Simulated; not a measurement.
# HClO (triplet): inputs that go wrong at distance Cl1–H2 along a hydrogen transfer = 1.279 Å

1 input is run for HClO (triplet) as typed; the log has to tell whether the result can be used and what must change.

Computed with an electronic-structure code, Gaussian basis. Level: the settings change from run to run.

10 further runs of the same task are left out: 10 that didn't finish.

## (1) What is computed

The geometry derives from fragments relaxed apart (PBE0/def2-TZVP) and kept rigid, so it is no stationary point. A hydrogen atom is moved between rigid fragments.

3 atoms, charge 0, spin multiplicity 3.

Atoms are counted from 1 here; the program's logs count them from 0.

Bond lengths: Cl1–H2 1.279 Å.

Geometry (Å):

```
Cl    0.00000    0.00000   -1.38860
H     0.00000    0.00000   -0.10980
O     0.00000    0.00000    1.49840
```

## (2) Attempt 1

Input file in.yaml:

```yaml
crystal:
  periodic: [false, false, false]
  atoms:
    - {symbol: Cl, position_ang: [0.000000, 0.000000, -1.388600]}
    - {symbol: H, position_ang: [0.000000, 0.000000, -0.109800]}
    - {symbol: O, position_ang: [0.000000, 0.000000, 1.498400]}
basis:
  gaussian: {orbitals: 6-31G, fitting: {mean_field: def2-universal-jkfit}}
magnetization: {spin_polarized: false, initial_magnetization: 2}
correlation: {active_space: {window: {electrons: 40, orbitals: 30}}}
```

Launch:

```
dft run in.yaml --threads 1 --pin off --events-out ev --progress --plain --max-ram 2393MiB
```

What it wrote:

```text
Functional definition: HF
  name "HF"
  cite "Fock, Z. Phys. 61, 126 (1930) doi:10.1007/BF01340294"
  parent pbe
  exchange = exact_x
  correlation = 0
223 factors; integrals over basis functions are off by at most 3.2e-2 eV
mean field evaluation 1: about -14550.8858 eV, gradient 1.4e1 eV
mean field evaluation 2: about -14552.1801 eV, gradient 6.1e0 eV
mean field evaluation 4: about -14552.6087 eV, gradient 1.0e0 eV
mean field evaluation 8: about -14552.6142 eV, gradient 5.7e-7 eV
mean field evaluation 16: about -14552.7616 eV, gradient 2.3e-6 eV
mean field evaluation 32: about -14552.6142 eV, gradient 1.1e-5 eV
mean field -14552.76160903 eV, -534.8041249158 hartree, gradient 2.3e-6 eV, S^2 2.000000; 7 other end points of the search recorded, 0 dependent functions left out
reference -14552.76160903 eV, -534.8041249158 hartree; 14, 12 occupied and 10, 12 virtual orbitals, 223 factors
Error: 40 electrons in 30 orbitals form no window around the highest filled level of the reference
```

It took 0.51 s on 1 thread of Intel Xeon Platinum 8175M at 2.50GHz, shared host.

**Diagnosis.** The run stopped with an error. The active window can't be built from these electrons and orbitals. Cure: choose counts that fit the spin, the electrons and the basis.

## (3) Summary

```
attempt                level                ended                                                               cause    time
      1  CASSCF(40,30)/6-31G  stopped by an error  the active window can't be built from these electrons and orbitals  0.51 s
```

1 stopped by an error.
